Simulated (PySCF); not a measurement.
PySCF input (BP86/def2-TZVPD):

```python
from pyscf import gto, scf, dft

mol = gto.M(
    atom='''
    C    -0.00226556    0.74468015   -0.37592749
    O     0.04576652    0.09443684    0.82068210
    C     0.04828699   -0.69904179   -0.41916867
    H    -0.78219807    1.46229338   -0.61082909
    H    -0.84845617   -1.29597784   -0.55285518
    H     0.98839347   -1.19564042   -0.63119565
    ''',
    basis='def2-tzvpd',
    charge=0,
    spin=1,
    verbose=4,
)

mf = dft.UKS(mol, xc='bp86').density_fit(auxbasis='def2-universal-jkfit')
mf.grids.level = 3
mf.conv_tol = 1e-9
mf.max_cycle = 100
mf.max_memory = 1500
mf.kernel()
if not mf.converged:
    mf = mf.newton()
    mf.kernel(mf.make_rdm1())
for _ in range(2):
    mo, _, stable, _ = mf.stability(return_status=True)
    if stable:
        break
    mf.kernel(mf.make_rdm1(mo, mf.mo_occ))
mf.analyze()
```

Output:

```
PySCF version 2.14.0

[INPUT] verbose = 4
[INPUT] num. atoms = 6
[INPUT] num. electrons = 23
[INPUT] charge = 0
[INPUT] spin (= nelec alpha-beta = 2S) = 1
[INPUT] symmetry False subgroup None
[INPUT] Mole.unit = angstrom
[INPUT] Symbol           X                Y                Z      unit          X                Y                Z       unit  Magmom
[INPUT]  1 C     -0.002265560000   0.744680150000  -0.375927490000 AA   -0.004281287919   1.407241533900  -0.710399998795 Bohr   0.0
[INPUT]  2 O      0.045766520000   0.094436840000   0.820682100000 AA    0.086486188474   0.178459763669   1.550864404333 Bohr   0.0
[INPUT]  3 C      0.048286990000  -0.699041790000  -0.419168670000 AA    0.091249186480  -1.320997532726  -0.792113986298 Bohr   0.0
[INPUT]  4 H     -0.782198070000   1.462293380000  -0.610829090000 AA   -1.478140127463   2.763334001965  -1.154299689017 Bohr   0.0
[INPUT]  5 H     -0.848456170000  -1.295977840000  -0.552855180000 AA   -1.603349789997  -2.449043181105  -1.044744876747 Bohr   0.0
[INPUT]  6 H      0.988393470000  -1.195640420000  -0.631195650000 AA    1.867792961609  -2.259432937260  -1.192786909517 Bohr   0.0

nuclear repulsion = 68.6496498747101
number of shells = 55
number of NR pGTOs = 192
number of NR cGTOs = 141
basis = def2-tzvpd
ecp = {}

******** <class 'pyscf.df.df_jk.DFUKS'> ********
method = DFUKS
initial guess = minao
damping factor = 0
level_shift factor = 0
DIIS = <class 'pyscf.scf.diis.CDIIS'>
diis_start_cycle = 1
diis_space = 8
diis_damp = 0
SCF conv_tol = 1e-09
SCF conv_tol_grad = None
SCF max_cycles = 100
direct_scf = False
number electrons alpha = 12  beta = 11
XC library pyscf.dft.libxc version 7.1.2
    S. Lehtola, C. Steigemann, M. J. T. Oliveira, and M. A. L. Marques,  SoftwareX 7, 1–5 (2018)
XC functionals = bp86
    A. D. Becke,  Phys. Rev. A 38, 3098 (1988)
    J. P. Perdew,  Phys. Rev. B 33, 8822 (1986)
    J. P. Perdew,  Phys. Rev. B 34, 7406–7406 (1986)
radial grids:
    Treutler-Ahlrichs [JCP 102, 346 (1995); DOI:10.1063/1.469408] (M4) radial grids

becke partition: Becke, JCP 88, 2547 (1988); DOI:10.1063/1.454033
pruning grids: <function nwchem_prune>
grids dens level: 3
symmetrized grids: False
atomic radii adjust function: <function treutler_atomic_radii_adjust>
small_rho_cutoff = 0
Set gradient conv threshold to 3.16228e-05
tot grids = 71744
init E= -153.499029424626
  alpha nocc = 12  HOMO = -0.195123639099378  LUMO = -0.0364762683674087
  beta  nocc = 11  HOMO = -0.364979457472975  LUMO = -0.195123639099375

WARN: HOMO -0.195123639099378 >= LUMO -0.195123639099375
[...]
  beta  nocc = 11  HOMO = -0.279740779219718  LUMO = -0.103418290692481
  HOMO = -0.174399266853  LUMO = -0.103418290692  gap/eV = 1.93149
Extra cycle  E= -153.182090608186  delta_E= 7.42e-11  |g|= 1.66e-05  |ddm|= 2.57e-05
converged SCF energy = -153.182090608186  <S^2> = 0.75248269  2S+1 = 2.0024811
uhf_internal: lowest eigs of H = [0.80009002 0.80678432 0.81669555]
<class 'pyscf.df.df_jk.DFUKS'> wavefunction is stable in the internal stability analysis
**** SCF Summaries ****
Total Energy =                        -153.182090608186400
Nuclear Repulsion Energy =              68.649649874710079
One-electron Energy =                 -343.116862731460913
Two-electron Energy =                  121.285122248564448
Two-electron Coulomb Energy =          141.793772521243056
DFT Exchange-Correlation Energy =      -20.508650272678612
HOMO-LUMO gap [eV] =                     1.931490742392798
**** MO energy ****
                             alpha | beta                alpha | beta
MO #1   energy= -18.8226710030303  | -18.8180429827919  occ= 1 | 1
MO #2   energy= -9.96363328823917  | -9.96352752285474  occ= 1 | 1
MO #3   energy= -9.96337895894246  | -9.95193374396644  occ= 1 | 1
MO #4   energy= -1.02717169105669  | -1.01906588902215  occ= 1 | 1
MO #5   energy= -0.627920688787615 | -0.622314951026958 occ= 1 | 1
MO #6   energy= -0.570231651086452 | -0.553706604046113 occ= 1 | 1
MO #7   energy= -0.471988944210125 | -0.463790905963531 occ= 1 | 1
MO #8   energy= -0.4454398253141   | -0.434167430319718 occ= 1 | 1
MO #9   energy= -0.379686183169483 | -0.373406583712821 occ= 1 | 1
MO #10  energy= -0.312024985896301 | -0.301549213440726 occ= 1 | 1
MO #11  energy= -0.296667335335278 | -0.279740779219718 occ= 1 | 1
MO #12  energy= -0.17439926685346  | -0.103418290692481 occ= 1 | 0
MO #13  energy= 0.00401978741431343 | 0.00659040129900464 occ= 0 | 0
MO #14  energy= 0.00873744495295759 | 0.0117945005290644 occ= 0 | 0
MO #15  energy= 0.0225720668241509 | 0.0265073842620672 occ= 0 | 0
MO #16  energy= 0.0445113598678106 | 0.0481320786974991 occ= 0 | 0
MO #17  energy= 0.0515810740173471 | 0.0588600442679433 occ= 0 | 0
MO #18  energy= 0.0815802753006132 | 0.0835674109839744 occ= 0 | 0
MO #19  energy= 0.102249741651845  | 0.105181108514811  occ= 0 | 0
MO #20  energy= 0.105295889007943  | 0.108669522711224  occ= 0 | 0
MO #21  energy= 0.115825287901753  | 0.118560593509647  occ= 0 | 0
MO #22  energy= 0.133055841202389  | 0.142706907769759  occ= 0 | 0
MO #23  energy= 0.150103617337685  | 0.154910530467044  occ= 0 | 0
MO #24  energy= 0.165240095984602  | 0.170896669839864  occ= 0 | 0
MO #25  energy= 0.177547097803783  | 0.184122270905429  occ= 0 | 0
MO #26  energy= 0.211616024877661  | 0.216499013491004  occ= 0 | 0
MO #27  energy= 0.214144959191558  | 0.219030712037325  occ= 0 | 0
MO #28  energy= 0.219688636080933  | 0.222978729893154  occ= 0 | 0
MO #29  energy= 0.229066552741604  | 0.234336018883757  occ= 0 | 0
MO #30  energy= 0.23959030957454   | 0.243562917447312  occ= 0 | 0
MO #31  energy= 0.243447224220396  | 0.247470171659021  occ= 0 | 0
MO #32  energy= 0.264643241189181  | 0.2698854869116    occ= 0 | 0
MO #33  energy= 0.27079199971378   | 0.275912644488915  occ= 0 | 0
MO #34  energy= 0.282090894066983  | 0.284035003401326  occ= 0 | 0
MO #35  energy= 0.305719928426873  | 0.312875017260815  occ= 0 | 0
MO #36  energy= 0.309179744450815  | 0.315927265775539  occ= 0 | 0
MO #37  energy= 0.330956595229939  | 0.337582366411239  occ= 0 | 0
MO #38  energy= 0.340485577556794  | 0.34717900895111   occ= 0 | 0
MO #39  energy= 0.351592167658593  | 0.35917580154205   occ= 0 | 0
MO #40  energy= 0.359828459735364  | 0.36402968540189   occ= 0 | 0
MO #41  energy= 0.375025340098104  | 0.378257689373691  occ= 0 | 0
MO #42  energy= 0.385462606470165  | 0.392265523405807  occ= 0 | 0
MO #43  energy= 0.397074507527718  | 0.404311985597865  occ= 0 | 0
MO #44  energy= 0.413610076487407  | 0.41895569437233   occ= 0 | 0
MO #45  energy= 0.426842814977588  | 0.431258963993451  occ= 0 | 0
MO #46  energy= 0.448871576560582  | 0.453725660749773  occ= 0 | 0
MO #47  energy= 0.456542139130005  | 0.462206571978065  occ= 0 | 0
MO #48  energy= 0.495922169873214  | 0.502543387365222  occ= 0 | 0
MO #49  energy= 0.519954950118162  | 0.526640472760594  occ= 0 | 0
MO #50  energy= 0.546377514528739  | 0.551754218330121  occ= 0 | 0
MO #51  energy= 0.568369450740274  | 0.57606059953735   occ= 0 | 0
MO #52  energy= 0.572814802299857  | 0.583771054001128  occ= 0 | 0
MO #53  energy= 0.608284760551513  | 0.615084459098199  occ= 0 | 0
MO #54  energy= 0.639429040449755  | 0.643832750915402  occ= 0 | 0
MO #55  energy= 0.649666347485071  | 0.651901979414232  occ= 0 | 0
MO #56  energy= 0.656741184684174  | 0.664069346158612  occ= 0 | 0
MO #57  energy= 0.66830159776262   | 0.675327781763468  occ= 0 | 0
MO #58  energy= 0.681481868082282  | 0.686606835305733  occ= 0 | 0
MO #59  energy= 0.737438579328032  | 0.748433321564573  occ= 0 | 0
MO #60  energy= 0.772526223239929  | 0.780878541746895  occ= 0 | 0
MO #61  energy= 0.784435594440242  | 0.789851020879411  occ= 0 | 0
MO #62  energy= 0.854165074685145  | 0.860184901972687  occ= 0 | 0
MO #63  energy= 0.892953522660456  | 0.907009727698316  occ= 0 | 0
MO #64  energy= 0.940338109251112  | 0.945252921971083  occ= 0 | 0
MO #65  energy= 0.964358369028236  | 0.979272444140513  occ= 0 | 0
MO #66  energy= 0.995603429754805  | 1.01177756693798   occ= 0 | 0
MO #67  energy= 1.03550695204249   | 1.04303170769948   occ= 0 | 0
MO #68  energy= 1.04992844366224   | 1.06528267639078   occ= 0 | 0
MO #69  energy= 1.08776102897977   | 1.10573455469493   occ= 0 | 0
MO #70  energy= 1.11646352834862   | 1.11986751047545   occ= 0 | 0
MO #71  energy= 1.1423272365632    | 1.15186918694647   occ= 0 | 0
MO #72  energy= 1.16798428761145   | 1.18503625876791   occ= 0 | 0
MO #73  energy= 1.27182439322884   | 1.28085452018161   occ= 0 | 0
MO #74  energy= 1.55956664974481   | 1.56901194759241   occ= 0 | 0
MO #75  energy= 1.57032760424253   | 1.58333239724743   occ= 0 | 0
MO #76  energy= 1.59390115261889   | 1.62992748897986   occ= 0 | 0
MO #77  energy= 1.64248707835725   | 1.65765969447853   occ= 0 | 0
MO #78  energy= 1.6869533211359    | 1.69622812335826   occ= 0 | 0
MO #79  energy= 1.72407547444918   | 1.73694660693629   occ= 0 | 0
MO #80  energy= 1.75373170433601   | 1.75773603214435   occ= 0 | 0
MO #81  energy= 1.77110590938628   | 1.77539072486225   occ= 0 | 0
MO #82  energy= 1.83892516817782   | 1.8577157298849    occ= 0 | 0
MO #83  energy= 1.89180375398209   | 1.90548963899591   occ= 0 | 0
MO #84  energy= 1.91487217427173   | 1.92473830382128   occ= 0 | 0
MO #85  energy= 1.98694634950369   | 1.99703629899811   occ= 0 | 0
MO #86  energy= 2.02563122056462   | 2.04070498055192   occ= 0 | 0
MO #87  energy= 2.06718946497367   | 2.0746156185021    occ= 0 | 0
MO #88  energy= 2.1399704347852    | 2.15442215301348   occ= 0 | 0
MO #89  energy= 2.20009703073083   | 2.2093126559216    occ= 0 | 0
MO #90  energy= 2.21747066940646   | 2.22239093826961   occ= 0 | 0
MO #91  energy= 2.27549868106406   | 2.28318968885313   occ= 0 | 0
MO #92  energy= 2.33770982301595   | 2.34531179827649   occ= 0 | 0
MO #93  energy= 2.44962358856139   | 2.46228551098361   occ= 0 | 0
MO #94  energy= 2.45756165055704   | 2.46693010340597   occ= 0 | 0
MO #95  energy= 2.52499891516778   | 2.54016421498446   occ= 0 | 0
MO #96  energy= 2.57749687905053   | 2.58365254363245   occ= 0 | 0
MO #97  energy= 2.64118966590137   | 2.64747365172362   occ= 0 | 0
MO #98  energy= 2.65161244082553   | 2.66493904497426   occ= 0 | 0
MO #99  energy= 2.68016526438114   | 2.6998661532994    occ= 0 | 0
MO #100 energy= 2.69200112090853   | 2.7093014352914    occ= 0 | 0
MO #101 energy= 2.72906030774385   | 2.74067368748653   occ= 0 | 0
MO #102 energy= 2.82040048884597   | 2.84019767746053   occ= 0 | 0
MO #103 energy= 2.92175177546357   | 2.93812254246801   occ= 0 | 0
MO #104 energy= 3.00407056821186   | 3.02247213541175   occ= 0 | 0
```
